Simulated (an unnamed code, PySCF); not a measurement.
Zinc-blende GaAs, equilibrium lattice constant a

Reference value: 5.64 Å (measured, static lattice: zero-point anharmonic expansion removed; as tabulated in Mejia-Rodriguez and Trickey (2018), arXiv:1807.09216).

Question: Which of these levels comes closest to the reference?
A. r²SCAN-D4 (unnamed code)
B. MP2 (PySCF)
C. PBE (unnamed code)

Answer: A, r²SCAN-D4 (unnamed code)

```
level (code)           value (Å)  error (%)
------------------  ------------  ---------
PBE (unnamed code)               5.745      +1.86
r²SCAN-D4 (unnamed code)         5.643      +0.05
MP2 (PySCF)         5.698 ± 0.02      +1.03
```

Of the ranked levels r²SCAN-D4 (+0.05 %) comes nearest. Among them PBE (+1.86 %) misses by most. Of the ranked levels only r²SCAN-D4 lands within 0.3 %.

A ± on a computed value is a rough bar: the spread of its extrapolation, a floor set from checks against published values, or a statistical error. The MP2 value uses pseudopotentials and leaves the Ga 3d shell out of the correlation, which can account for part of its deviation and isn't covered by its bar. Cutoffs differ between the levels. The unnamed code's density-functional and Hartree–Fock values are scalar-relativistic unless marked +SOC, with PAW data made under PBE.

Differences are worked out from the printed values.
